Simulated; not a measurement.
**CH₄FNO (built from SMILES F.NC=O): a reaction path by the nudged elastic band**

Aim: the minimum-energy path between two given structures and its highest point. Both ends were relaxed at PBE0-D4 in triple zeta.

The runs use an electronic-structure code, Gaussian basis; PBE0-D4/def2-SVP.

23 further runs of the same task are left out: 1 that didn't finish, 22 set aside as unsound or not needed.

## Step 1: The system as given

The first end: 8 atoms, charge 0, spin multiplicity 1.

Atoms are counted from 1 here; the program's logs count them from 0.

Bond lengths: H1–N2 1.013 Å, N2–C3 1.334 Å, N2–H8 1.003 Å, C3–H4 1.100 Å, C3–O5 1.223 Å, H6–F7 0.964 Å. Angles: H1–N2–C3 118.9°, H1–N2–H8 120.3°, C3–N2–H8 120.8°, N2–C3–H4 114.4°, N2–C3–O5 124.8°, H4–C3–O5 120.8°.

Coordinates:

| atom | x (Å) | y (Å) | z (Å) |
| --- | --- | --- | --- |
| H1 | -0.8212 | 0.1041 | 0.8815 |
| N2 | 0.1194 | -0.2710 | 0.8962 |
| C3 | 0.8310 | -0.2702 | -0.2321 |
| H4 | 1.8414 | -0.6941 | -0.1324 |
| O5 | 0.4328 | 0.1557 | -1.3076 |
| H6 | -1.0310 | 0.6881 | -1.1246 |
| F7 | -1.8776 | 0.9235 | -0.7282 |
| H8 | 0.5054 | -0.6359 | 1.7473 |

The second end:

```xyz
8

H    -1.26666    0.37703    0.49307
N     0.09016   -0.25435    0.87575
C     0.81686   -0.28111   -0.16588
H     1.83387   -0.67216   -0.20798
O     0.40883    0.17095   -1.33082
H    -0.51007    0.50780   -1.22693
F    -1.91119    0.78821   -0.13417
H     0.53829   -0.63637    1.69707
```

## Step 2: The band at PBE0-D4/def2-SVP

neb/in.yaml

```yaml
crystal:
  periodic: [false, false, false]
  atoms:
    - {symbol: H, position_ang: [-0.821177, 0.104056, 0.881535]}
    - {symbol: N, position_ang: [0.119379, -0.271033, 0.896200]}
    - {symbol: C, position_ang: [0.830966, -0.270202, -0.232121]}
    - {symbol: H, position_ang: [1.841368, -0.694071, -0.132415]}
    - {symbol: O, position_ang: [0.432766, 0.155653, -1.307646]}
    - {symbol: H, position_ang: [-1.030999, 0.688073, -1.124577]}
    - {symbol: F, position_ang: [-1.877644, 0.923466, -0.728155]}
    - {symbol: H, position_ang: [0.505443, -0.635941, 1.747278]}
basis:
  gaussian: {orbitals: def2-SVP}
hamiltonian: {xc: pbe0, dispersion: d4}
neb:
  images: 5
  climbing: true
  max_iterations: 40
  initial_path: idpp
  final_atoms:
    - {symbol: H, position_ang: [-1.266661, 0.377030, 0.493066]}
    - {symbol: N, position_ang: [0.090164, -0.254347, 0.875751]}
    - {symbol: C, position_ang: [0.816856, -0.281114, -0.165880]}
    - {symbol: H, position_ang: [1.833872, -0.672158, -0.207983]}
    - {symbol: O, position_ang: [0.408829, 0.170953, -1.330819]}
    - {symbol: H, position_ang: [-0.510066, 0.507796, -1.226933]}
    - {symbol: F, position_ang: [-1.911187, 0.788206, -0.134174]}
    - {symbol: H, position_ang: [0.538293, -0.636368, 1.697072]}
```

Command:

```bash
$ dft run in.yaml --threads 2 --pin off --events-out ev --progress --plain --max-ram 4352MiB
```

Output:

```text
Functional definition: PBE0
  name "PBE0"
  cite "Adamo & Barone, J. Chem. Phys. 110, 6158 (1999) doi:10.1063/1.478522"
  cite "Perdew, Burke & Ernzerhof, Phys. Rev. Lett. 77, 3865 (1996) doi:10.1103/PhysRevLett.77.3865"
  parent pbe
  parameter a = 0.25
  parameter kappa = 0.804
  parameter beta = 0.06672455060314922
  exchange = (1 - a)*pbe_x(kappa = kappa, mu = beta*pi^2/3) + a*exact_x
  correlation = pbe_c(beta = beta)
830 factors; integrals over basis functions are off by at most 3.3e-4 eV
mean field evaluation 1: about -7338.5860 eV, gradient 5.3e1 eV
mean field evaluation 2: about -7335.8711 eV, gradient 6.6e1 eV
mean field evaluation 4: about -7343.4112 eV, gradient 2.7e0 eV
mean field evaluation 8: about -7343.4488 eV, gradient 2.2e-2 eV
mean field -7343.44882629 eV, -269.8667667977 hartree, gradient 7.9e-6 eV, S^2 0.000000; 0 other end points of the search recorded, 0 dependent functions left out
the calculation of the forces begins
reference -7343.44884382 eV, -269.8667674421 hartree; 17, 17 occupied and 59, 59 virtual orbitals, 830 factors
[... from here to the last solve, the lines of the solves are left out (80 solves) ...]
WARN: NEB end point (image 0): max|allowed force component| = 3.339e-1 eV/Å (the criterion of neb.relax_end_points is 1.000e-2). That is over neb.f_tol: it is no minimum, so the barrier can be far off. Relax it first
WARN: NEB end point (image 6): max|allowed force component| = 4.000e-1 eV/Å (the criterion of neb.relax_end_points is 1.000e-2). That is over neb.f_tol: it is no minimum, so the barrier can be far off. Relax it first
NEB iter   1: max|band force component| = 3.331e0 eV/Å  barrier→ = 1.3020 eV  barrier← = 0.8691 eV  Δτ_max = 0.1834 Å  (180 SCF iters)
NEB iter   2: max|band force component| = 1.852e0 eV/Å  barrier→ = 0.5916 eV  barrier← = 0.1587 eV  Δτ_max = 0.0994 Å  (149 SCF iters)
NEB iter   3: max|band force component| = 1.710e0 eV/Å  barrier→ = 0.5305 eV  barrier← = 0.0976 eV  Δτ_max = 0.0555 Å  (152 SCF iters)
NEB iter   4: max|band force component| = 5.038e-1 eV/Å  barrier→ = 0.5200 eV  barrier← = 0.0872 eV  Δτ_max = 0.0140 Å  (155 SCF iters)
NEB iter   5: max|band force component| = 1.751e-1 eV/Å  barrier→ = 0.5186 eV  barrier← = 0.0858 eV  CI = image 4  Δτ_max = 0.0242 Å  (154 SCF iters)
NEB iter   6: max|band force component| = 2.692e-1 eV/Å  barrier→ = 0.5218 eV  barrier← = 0.0889 eV  CI = image 4  Δτ_max = 0.0067 Å  (154 SCF iters)
NEB iter   7: max|band force component| = 5.358e-2 eV/Å  barrier→ = 0.5218 eV  barrier← = 0.0889 eV  CI = image 4  Δτ_max = 0.0028 Å  (124 SCF iters)
832 factors; integrals over basis functions are off by at most 1.1e-3 eV
mean field -7343.02337086 eV, -269.8511315990 hartree, gradient 1.2e-6 eV, S^2 0.000000; 0 other end points of the search recorded, 0 dependent functions left out
the calculation of the forces begins
reference -7343.02338887 eV, -269.8511322610 hartree; 17, 17 occupied and 59, 59 virtual orbitals, 832 factors
NEB iter   8: max|band force component| = 2.682e-2 eV/Å  barrier→ = 0.5217 eV  barrier← = 0.0889 eV  CI = image 4  Δτ_max = 0.0000 Å  (1005 SCF iters)
Total energy: -7343.00420017 eV, -269.8504270892 hartree
Atom 0 at    -1.022576     0.269747     0.536825 Å, force    -0.000064    -0.000229     0.001255 eV/Å
Atom 1 at     0.045183    -0.234196     0.866369 Å, force     0.005379     0.000774    -0.007525 eV/Å
Atom 2 at     0.776311    -0.255916    -0.202144 Å, force    -0.002505    -0.003600     0.004106 eV/Å
Atom 3 at     1.801010    -0.660059    -0.205327 Å, force     0.001658     0.001024    -0.001726 eV/Å
Atom 4 at     0.340797     0.194698    -1.318442 Å, force    -0.002623     0.002466    -0.001116 eV/Å
Atom 5 at    -0.660849     0.533944    -1.093042 Å, force     0.004501    -0.001713    -0.000018 eV/Å
Atom 6 at    -1.715918     0.754728    -0.308669 Å, force    -0.002368     0.000500     0.001430 eV/Å
Atom 7 at     0.436145    -0.602944     1.724529 Å, force    -0.003978     0.000778     0.003596 eV/Å
Dipole moment:     0.669196    -0.378137     0.455954 e Å
```

It took 85 s on 2 threads, shared host.

The last band:

| image | path (Å) | energy (eV) | O5–H6 (Å) | H1–F7 (Å) | H1–N2 (Å) | H6–F7 (Å) |
| --- | --- | --- | --- | --- | --- | --- |
| 0 | 0.00 | 0.000 | 1.57 | 2.09 | 1.01 | 0.96 |
| 1 | 0.22 | -0.009 | 1.55 | 1.83 | 1.03 | 0.97 |
| 2 | 0.43 | 0.091 | 1.41 | 1.62 | 1.04 | 1.01 |
| 3 | 0.65 | 0.362 | 1.23 | 1.40 | 1.10 | 1.14 |
| 4 | 0.86 | 0.522 | 1.08 | 1.20 | 1.23 | 1.33 |
| 5 | 1.10 | 0.439 | 1.01 | 1.03 | 1.42 | 1.54 |
| 6 | 1.34 | 0.433 | 0.98 | 0.99 | 1.54 | 1.80 |

The highest image, 4:

```xyz
8
charge 0, multiplicity 1
H    -1.0226    0.2697    0.5368
N     0.0452   -0.2342    0.8664
C     0.7763   -0.2559   -0.2021
H     1.8010   -0.6601   -0.2053
O     0.3408    0.1947   -1.3184
H    -0.6608    0.5339   -1.0930
F    -1.7159    0.7547   -0.3087
H     0.4361   -0.6029    1.7245
```

## Step 3: What came out

| quantity | value |
| --- | --- |
| PBE0-D4/def2-SVP, 8 iterations | highest 0.522 eV (image 4), last end +0.433 eV |
| from earlier runs: barrier over the separately found saddle, CCSD(T)/def2-TZVPP | 0.661 eV |

The highest image lies 0.522 eV above the first end, and it climbed, so it estimates the saddle. The ends are not quite minima at this level (largest force component 0.40 eV/Å), so the heights are unreliable: relaxing the first end would lower it and raise the barrier above it. The highest image is 0.140 eV below the CCSD(T) barrier in triple zeta, which comes from separate runs on the saddle.
